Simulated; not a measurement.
In plane-wave PAW PBEsol, Co in the hcp (Mg type) structure (P6_3/mmc) relaxes to a = 2.456 Å, c = 3.968 Å. Co has 12 nearest neighbours from 2.44 Å (anticuboctahedral).

Electronic character: metallic (no gap). The magnetic state found is ferromagnetic.

Measured, for comparison: V (Å³/atom) 10.96 [static lattice; 0 K; as given in K. Lejaeghere, V. Van Speybroeck, G. Van Oost et al., Critical reviews in solid state and materials sciences (2013), arXiv:1204.2733] against 10.37. The calculation is for a static lattice.

The PBEsol relaxation kept the symmetry of its start. The final state is ferromagnetic, chosen from 5 collinear starts compared on coarse meshes (ties went to the first, and starts can fall back to one state), not a proven ground state. Textbook magnetic order: ferromagnetic. Axis ratios of metals converge slowly with the k-mesh, so a and c are less sure than the volume.

Potentials: the later of the program's two PAW sets.
